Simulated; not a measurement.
## Fe, first-principles data

Fe:
```xyz
1
Lattice="-1.3927 1.3927 1.3927 1.3927 -1.3927 1.3927 1.3927 1.3927 -1.3927" Properties=species:S:1:pos:R:3 pbc="T T T"
Fe     0.0000     0.0000     0.0000
```
Starting moments (μB, in the order of the atoms Fe): 2.1.

Space group Im-3m (No. 229), bcc (W type); conventional cell a = 2.7855 Å, b = 2.7855 Å, c = 2.7855 Å, α = 90.00°, β = 90.00°, γ = 90.00°.

Method: the unnamed program at the PBEsol level (PAW). Geometry: relaxed at this level of theory. Other levels are named where they apply.

Cell and energy:

```
Quantity             Result
---------------  ----------
Volume per atom    10.81 Å³
Density          8.58 g/cm³
```

Electronic structure:

```
Item                                                                        Result
------------------------------------  --------------------------------------------
Electronic character                                             metallic (no gap)
Density of states at the Fermi level  0.94 states/eV per atom (mean over ±0.08 eV)
```

Magnetism:

```
Quantity                                             Value
----------------------------------------  ----------------
Magnetic order                               ferromagnetic
Net moment                                2.08 μB per atom
```

Measured values beside these (the calculation is for a static lattice, so differences also hold thermal and zero-point effects unless the basis says static lattice):

| quantity | measured | PBEsol | basis and source |
|---|---|---|---|
| a (Å) | 2.853 | 2.785 | static lattice; 0 K; static lattice: zero-point anharmonic expansion removed; as given in Daniel Mejia-Rodriguez, S. B. Trickey, Physical review. B. (2018), arXiv:1807.09216 |

The PBEsol relaxation kept the symmetry of its start. The final state is ferromagnetic, chosen from 3 collinear starts compared on coarse meshes (ties went to the first, and starts can fall back to one state), not a proven ground state. Textbook magnetic order: ferromagnetic.

Potentials: the earlier of the program's two PAW sets. The files were generated under PBE; for other functionals the program regenerates the frozen cores, and for LDA and PBEsol the local potential too.
